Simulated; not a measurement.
Ta (bcc (W type)): measured values beside static-lattice DFT from the program (plane waves, PAW), each functional on its own relaxed cell.

Basis and source of the measured values:
- a, V: static lattice; 0 K; static lattice: zero-point anharmonic expansion removed; as given in Daniel Mejia-Rodriguez, S. B. Trickey, Physical review. B. (2018), arXiv:1807.09216
- B₀: static lattice; 0 K; corrected for temperature and zero-point phonon effects; as given in H. Levämäki, M. P. J. Punkkinen, K. Kokko et al., Physical Review B (2014), arXiv:1402.3671
- C11, C12, C44: 0 K or low temperature; 0 K; extrapolated to 0 K; zero-point effects included; as given in Rui Wang, Xiaoxiao Ma, Linfeng Zhang et al., Physical Review Materials (2022), arXiv:2209.12322

```csv
quantity,measured,LDA,PBE,PBE+D3(BJ),PBEsol,r²SCAN,r²SCAN+D4
a (Å),3.299,3.253,3.319,[?],3.281,3.305,3.301
V (Å³/atom),17.95,17.21,18.28,[?],17.67,18.05,17.98
B₀ (GPa),198,220,196,[?],210,202,204
C11 (GPa),266,303,265,[?],286,275,278
C12 (GPa),158,176,160,[?],168,166,167
C44 (GPa),87.4,70.6,73.3,[?],74.8,74.5,75.3
```

Task: Complete the blanks.

Result: 
- a (Å), PBE+D3(BJ): 3.286
- V (Å³/atom), PBE+D3(BJ): 17.73
- B₀ (GPa), PBE+D3(BJ): 208
- C11 (GPa), PBE+D3(BJ): 284
- C12 (GPa), PBE+D3(BJ): 167
- C44 (GPa), PBE+D3(BJ): 79.8

Errors where the measurement is reduced to the static lattice: a: LDA -1.4 %, PBE 0.6 %, PBE+D3(BJ) -0.4 %, PBEsol -0.5 %, r²SCAN 0.2 %, r²SCAN+D4 0.1 %; V: LDA -4.1 %, PBE 1.8 %, PBE+D3(BJ) -1.2 %, PBEsol -1.6 %, r²SCAN 0.5 %, r²SCAN+D4 0.2 %; B₀: LDA 11.0 %, PBE -1.0 %, PBE+D3(BJ) 5.1 %, PBEsol 6.1 %, r²SCAN 2.2 %, r²SCAN+D4 3.0 %.

Where the basis is not the static lattice, differences also hold thermal and zero-point effects, which the calculations leave out.

All cells were relaxed under the symmetry of their starts (and spin orders); stability against distortions was not tested throughout. Rows with no word on spin ran without spin polarisation. Scalar-relativistic: spin–orbit coupling is off unless named, which matters more the heavier the elements.

Potentials: the later of the program's two PAW sets.

The program is a plane-wave DFT code.
